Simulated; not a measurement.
# SiH4O (singlet): correlated methods under varied settings at distance O1–H3 along a hydrogen transfer = 1.525 Å, part 2 of 2

Gaussian basis; the settings change from run to run. The steps go on from the part before.

## (6) CASSCF(2,6)/6-31G*

Input file in.yaml:

```yaml
crystal:
  periodic: [false, false, false]
  atoms:
    - {symbol: O, position_ang: [-1.966055, 0.017219, 0.000000]}
    - {symbol: H, position_ang: [-2.215365, 0.943795, 0.000000]}
    - {symbol: H, position_ang: [-0.441055, 0.017219, 0.000000]}
    - {symbol: Si, position_ang: [1.092945, 0.017219, 0.000000]}
    - {symbol: H, position_ang: [1.705125, -0.857065, 1.090012]}
    - {symbol: H, position_ang: [1.705125, -0.857065, -1.090012]}
basis:
  gaussian: {orbitals: "6-31G*"}
correlation: {active_space: {window: {electrons: 2, orbitals: 6}, states: [{multiplicity: 1, weights: [0.5, 1, 0.5, 1]}], root: 2}}
accuracy: high
scf: {lower_state_search: light}
```

Run with:

```sh
> dft run in.yaml --threads 1 --pin off --events-out ev --progress --plain --max-ram 2393MiB
```

The program printed:

```text
Functional definition: HF
  name "HF"
  cite "Fock, Z. Phys. 61, 126 (1930) doi:10.1007/BF01340294"
  parent pbe
  exchange = exact_x
  correlation = 0
807 factors; integrals over basis functions are off by at most 4.8e-9 eV
mean field evaluation 1: about -9950.8877 eV, gradient 4.5e1 eV
mean field evaluation 2: about -9950.8923 eV, gradient 4.5e1 eV
mean field evaluation 4: about -9955.7611 eV, gradient 5.6e0 eV
mean field evaluation 8: about -9955.9919 eV, gradient 4.1e-1 eV
mean field evaluation 16: about -9949.6406 eV, gradient 2.6e1 eV
mean field -9955.99401069 eV, -365.8760314776 hartree, gradient 1.9e-8 eV, S^2 0.000000; 1 other end points of the search recorded, 0 dependent functions left out
reference -9955.99401069 eV, -365.8760314776 hartree; 13, 13 occupied and 29, 29 virtual orbitals, 807 factors
state -9957.95396461 eV, -365.9480584557 hartree
state -9954.11371358 eV, -365.8069318333 hartree
state -9951.70743130 eV, -365.7185025906 hartree
state -9950.20091816 eV, -365.6631392539 hartree
Total energy: -9951.70743130 eV, -365.7185025906 hartree
```

Run time: 2.6 s. Hardware: 1 thread of Arm Neoverse V2, shared host.

From the report: 36 determinants; active occupations (of the averaged states) 1.27, 0.33, 0.19, 0.17, 0.04, 0.00.

## (7) CISD/6-31G*

in.yaml, as its differences from that of step 6:

```diff
@@ -11,4 +11,2 @@
   gaussian: {orbitals: "6-31G*"}
-correlation: {active_space: {window: {electrons: 2, orbitals: 6}, states: [{multiplicity: 1, weights: [0.5, 1, 0.5, 1]}], root: 2}}
-accuracy: high
-scf: {lower_state_search: light}
+correlation: {active_space: {ras: {orbitals: [13, 0, 29], electrons: 26, max_holes: 2, max_particles: 2}, fixed_orbitals: true}}
```

The command is unchanged.

The program printed:

```text
Functional definition: HF
  name "HF"
  cite "Fock, Z. Phys. 61, 126 (1930) doi:10.1007/BF01340294"
  parent pbe
  exchange = exact_x
  correlation = 0
418 factors; integrals over basis functions are off by at most 8.3e-4 eV
mean field evaluation 1: about -9950.8880 eV, gradient 4.5e1 eV
mean field evaluation 2: about -9950.8924 eV, gradient 4.5e1 eV
mean field evaluation 4: about -9955.7610 eV, gradient 5.6e0 eV
mean field evaluation 8: about -9955.9919 eV, gradient 4.1e-1 eV
mean field evaluation 16: about -9954.0966 eV, gradient 9.4e0 eV
mean field -9955.99398340 eV, -365.8760304748 hartree, gradient 2.2e-6 eV, S^2 0.000000; 1 other end points of the search recorded, 0 dependent functions left out
reference -9955.99398340 eV, -365.8760304748 hartree; 13, 13 occupied and 29, 29 virtual orbitals, 418 factors
state -9964.28866787 eV, -366.1808545067 hartree
Total energy: -9964.28866787 eV, -366.1808545067 hartree
```

It took 5.5 s on 1 thread of Arm Neoverse V2, shared host.

From the report: 108,602 determinants.

## (8) CASSCF(6,7)/6-31G

in.yaml, as its differences from that of step 7:

```diff
@@ -10,3 +10,4 @@
 basis:
-  gaussian: {orbitals: "6-31G*"}
-correlation: {active_space: {ras: {orbitals: [13, 0, 29], electrons: 26, max_holes: 2, max_particles: 2}, fixed_orbitals: true}}
+  gaussian: {orbitals: 6-31G}
+correlation: {active_space: {window: {electrons: 6, orbitals: 7}}}
+output: {forces: true}
```

Same command.

The program printed:

```text
Functional definition: HF
  name "HF"
  cite "Fock, Z. Phys. 61, 126 (1930) doi:10.1007/BF01340294"
  parent pbe
  exchange = exact_x
  correlation = 0
343 factors; integrals over basis functions are off by at most 3.5e-4 eV
mean field evaluation 1: about -9949.6075 eV, gradient 4.4e1 eV
mean field evaluation 2: about -9949.6086 eV, gradient 4.4e1 eV
mean field evaluation 4: about -9954.4105 eV, gradient 5.3e0 eV
mean field evaluation 8: about -9954.6283 eV, gradient 3.5e-1 eV
mean field evaluation 16: about -9948.2572 eV, gradient 2.6e1 eV
mean field -9954.63005606 eV, -365.8259070698 hartree, gradient 1.2e-6 eV, S^2 0.000000; 1 other end points of the search recorded, 0 dependent functions left out
reference -9954.63005606 eV, -365.8259070698 hartree; 13, 13 occupied and 17, 17 virtual orbitals, 343 factors
state -9958.53998308 eV, -365.9695942375 hartree
2 active orbitals were swapped for others, from the solution at -9958.11134056 eV, -365.9538419153 hartree to that at -9958.53998308 eV, -365.9695942375 hartree; typed "places" are swapped only where nearly empty or full, and so, without "given_window_search", are "orbital_numbers", "shells" and a window whose orbitals a file names under [Active]
the calculation of the forces begins
Total energy: -9958.53998308 eV, -365.9695942375 hartree
Atom 0 at    -1.966055     0.017219     0.000000 Å, force    -0.350730    -2.280159     0.000000 eV/Å
Atom 1 at    -2.215365     0.943795     0.000000 Å, force    -0.033664     1.786639    -0.000000 eV/Å
Atom 2 at    -0.441055     0.017219     0.000000 Å, force    -0.090227     0.755642    -0.000000 eV/Å
Atom 3 at     1.092945     0.017219     0.000000 Å, force     1.128918    -1.300634     0.000000 eV/Å
Atom 4 at     1.705125    -0.857065     1.090012 Å, force    -0.327148     0.519256     0.316240 eV/Å
Atom 5 at     1.705125    -0.857065    -1.090012 Å, force    -0.327148     0.519256    -0.316240 eV/Å
Dipole moment:     0.028095     0.484656     0.000000 e Å
```

Wall time 7.5 s (1 thread of Arm Neoverse V2, shared host).

From the report: 1,225 determinants; active occupations 1.98, 1.97, 1.54, 0.46, 0.03, 0.02, 0.01.

## (9) CCSD(T) on UHF/cc-pVDZ

in.yaml, as its differences from that of step 8:

```diff
@@ -10,4 +10,5 @@
 basis:
-  gaussian: {orbitals: 6-31G}
-correlation: {active_space: {window: {electrons: 6, orbitals: 7}}}
-output: {forces: true}
+  gaussian: {orbitals: cc-pVDZ}
+magnetization: {spin_polarized: true, initial_magnetization: 0}
+hamiltonian: {pseudopotentials: {relativity: none}}
+correlation: {method: ccsd_t, electrons: outside_noble_gas}
```

Same command.

The program printed:

```text
Functional definition: HF
  name "HF"
  cite "Fock, Z. Phys. 61, 126 (1930) doi:10.1007/BF01340294"
  parent pbe
  exchange = exact_x
  correlation = 0
484 factors; integrals over basis functions are off by at most 1.5e-3 eV
mean field evaluation 1: about -9951.5420 eV, gradient 3.2e1 eV
mean field evaluation 2: about -9951.5682 eV, gradient 3.2e1 eV
mean field evaluation 4: about -9956.5874 eV, gradient 4.2e0 eV
mean field evaluation 8: about -9956.8562 eV, gradient 2.8e-1 eV
mean field evaluation 16: about -9957.2409 eV, gradient 2.6e0 eV
mean field evaluation 32: about -9959.0695 eV, gradient 5.0e-1 eV
mean field evaluation 64: about -9958.1465 eV, gradient 5.8e0 eV
mean field evaluation 96: about -9958.9980 eV, gradient 4.3e0 eV
mean field evaluation 128: about -9957.1508 eV, gradient 8.9e0 eV
mean field evaluation 160: about -9958.5379 eV, gradient 4.2e-3 eV
mean field evaluation 192: about -9959.0752 eV, gradient 5.2e-4 eV
mean field evaluation 224: about -9955.7675 eV, gradient 6.9e0 eV
mean field evaluation 256: about -9959.0487 eV, gradient 9.4e-1 eV
mean field evaluation 288: about -9953.8995 eV, gradient 1.1e-3 eV
mean field evaluation 320: about -9951.8930 eV, gradient 8.7e0 eV
mean field evaluation 352: about -9950.5343 eV, gradient 4.7e0 eV
mean field evaluation 384: about -9948.5664 eV, gradient 3.5e1 eV
mean field evaluation 416: about -9956.9317 eV, gradient 7.8e0 eV
mean field evaluation 448: about -9958.5237 eV, gradient 4.2e0 eV
mean field evaluation 480: about -9958.4972 eV, gradient 2.3e-1 eV
mean field evaluation 512: about -9958.9926 eV, gradient 1.4e0 eV
mean field evaluation 544: about -9958.5379 eV, gradient 1.2e-3 eV
mean field evaluation 576: about -9959.0728 eV, gradient 2.9e-1 eV
mean field evaluation 608: about -9953.0370 eV, gradient 4.5e-1 eV
mean field -9959.07515030 eV, -365.9892612701 hartree, gradient 1.8e-6 eV, S^2 0.976700; 12 other end points of the search recorded, 0 dependent functions left out
determinant -9959.07515030 eV, -365.9892612701 hartree, with singles and doubles -9967.25967226 eV, -366.2900369044 hartree
determinant -9958.53794740 eV, -365.9695194276 hartree, with singles and doubles -9966.53067909 eV, -366.2632468993 hartree
determinant -9956.85862736 eV, -365.9078055541 hartree, with singles and doubles -9966.97631008 eV, -366.2796235361 hartree
6 core orbitals not correlated: weight in the atoms' cores, before any rotation towards them, 1.000 or more for the frozen orbitals, at most 0.000 for the correlated occupied ones
reference -9959.07515030 eV, -365.9892612701 hartree; 7, 7 occupied and 39, 39 virtual orbitals, 484 factors
second order -7.01469722 eV of doubles, -0.00000000 eV of singles
cycle   1  -8.18606528 eV  change   -1.5e-3 eV  update   5.3e-3
cycle   2  -8.19247915 eV  change   -6.4e-3 eV  update   4.5e-3
cycle   3  -8.19534070 eV  change   -2.9e-3 eV  update   3.2e-3
cycle   4  -8.19812672 eV  change   -2.8e-3 eV  update   1.9e-3
cycle   5  -8.20058428 eV  change   -2.5e-3 eV  update   1.1e-3
cycle   6  -8.20270192 eV  change   -2.1e-3 eV  update   8.1e-4
cycle   7  -8.20172310 eV  change    9.8e-4 eV  update   4.5e-4
cycle   8  -8.20122700 eV  change    5.0e-4 eV  update   1.7e-4
cycle   9  -8.20130287 eV  change   -7.6e-5 eV  update   7.8e-5
cycle  10  -8.20131664 eV  change   -1.4e-5 eV  update   3.6e-5
cycle  11  -8.20134342 eV  change   -2.7e-5 eV  update   1.9e-5
cycle  12  -8.20133319 eV  change    1.0e-5 eV  update   1.2e-5
perturbative correction -0.16833498 eV, -0.0061861965 hartree
Total energy: -9967.44481847 eV, -366.2968409021 hartree
```

Run time: 5.5 s. Hardware: 1 thread of Arm Neoverse V2, shared host.

From the report: ⟨S²⟩ of the determinant 0.977 (pure singlet: 0.00); correlation -8.3697 eV; T1 0.031; largest double amplitude 0.05. The determinant is far from a pure spin state, so its energy mixes those of several spin states (harmless only where they are near-degenerate, as at dissociation).

## (10) The runs in one table

 † marks a result that the program doubts.

```
                                            level         correlated  functions  energy (eV)   time
    CCSDT on RHF/STO-3G (beside a point charge) †                all         18   -9842.3166  1.1 s
                          CCSD on RHF/aug-cc-pVDZ            valence         86   -9968.0012  1.5 s
                  MRCISD+Q(relaxed)(8,5)/STO-3G †  outside noble gas         18   -9842.2491  0.6 s
                               BCCD on RHF/6-31G*            valence         42   -9965.0250  1.4 s
CASSCF(2,6)/6-31G* (excited root 2 of an average)                            42   -9951.7074  2.6 s
                                      CISD/6-31G*                all         42   -9964.2887  5.5 s
                                CASSCF(6,7)/6-31G                            30   -9958.5400  7.5 s
                           CCSD(T) on UHF/cc-pVDZ  outside noble gas         52   -9967.4448  5.5 s
```

## (11) Outcome

What follows sums up all 2 parts.

| quantity | value |
| --- | --- |
| runs | 8 |
| quickest | MRCISD+Q(relaxed)(8,5)/STO-3G †, 0.6 s |
| slowest | CASSCF(6,7)/6-31G, 7.5 s |

**Reading.** Total energies in different bases, with other cores or another treatment of relativity can't be set against each other. CASSCF(6,7)/6-31G took 12 times as long as MRCISD+Q(relaxed)(8,5)/STO-3G †; the jobs differ in more than the method.
